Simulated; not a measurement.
fcc Ag was calculated with PBEsol (plane waves, PAW).

Settings: plane-wave cutoff 520 eV, 28×28×28 k mesh, Fermi–Dirac smearing of the program's default width, no spin polarisation, scalar-relativistic PAW data made under PBE.

Computed at the level's own relaxed cell.

Elastic tensor (GPa, Voigt notation, ions relaxed):

```
  145.4   105.5   105.5     0.0     0.0     0.0
  105.5   145.4   105.5     0.0     0.0     0.0
  105.5   105.5   145.4     0.0     0.0     0.0
    0.0     0.0     0.0    55.8     0.0     0.0
    0.0     0.0     0.0     0.0    55.8     0.0
    0.0     0.0     0.0     0.0     0.0    55.8
```

Worked from these constants: the tetragonal shear constant is C′ = (C11 − C12)/2 = 20.0 GPa against C44 = 55.8 GPa, so the tetragonal shear is the softer. The Zener ratio C44/C′ is 2.79 (1 for an isotropic solid), and the Cauchy pressure C12 − C44 is 49.7 GPa. With C11 + 2C12 = 356.4 GPa all three Born conditions hold; they don't test modes at the zone boundary.

Measured, for comparison: elastic constant C11 131 GPa, elastic constant C12 97.3 GPa, elastic constant C44 51.1 GPa (0 K, low-temperature values given for 0 K; zero-point effects included; as tabulated in Li et al. (2021), arXiv:2102.01972). Computed less measured: elastic constant C11 +11 %, elastic constant C12 +8 %, elastic constant C44 +9 %.

Computed values are for the static lattice.
